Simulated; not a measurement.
According to the unnamed program at the HSE06 level (PAW), CsPbBr$_{3}$ in the cubic perovskite structure (Pm-3m) relaxes to a = 5.971 Å. Cs has 12 nearest neighbours from 4.22 Å (cuboctahedral); Pb has 6 nearest neighbours from 2.99 Å (octahedral).

The Kohn–Sham gap is 2.34 eV (direct). The valence maximum lies at R and the conduction minimum at R.

The bulk modulus is 19.8 GPa. Bader charges are Cs +0.90, Pb +1.23, Br -0.71 e.

Measured, for comparison: a (Å) 5.874 [high temperature; as given in Roberto L. Moreira, Anderson Dias, Journal of Physics and Chemistry of Solids (2007), arXiv:cond-mat/0703451] against 5.971. The calculation is for a static lattice.

This is a known high-temperature phase of the composition, computed here at zero pressure and temperature. Symmetry was held in the HSE06 relaxation; its stability against distortions is not shown here. The hybrid was solved on a coarse mesh, the path and, where they were found, the r²SCAN edge points; its band edges are the extreme levels among these. Scalar-relativistic: spin–orbit coupling is off unless named, which matters more the heavier the elements.

Potentials: the later of the program's two PAW sets.
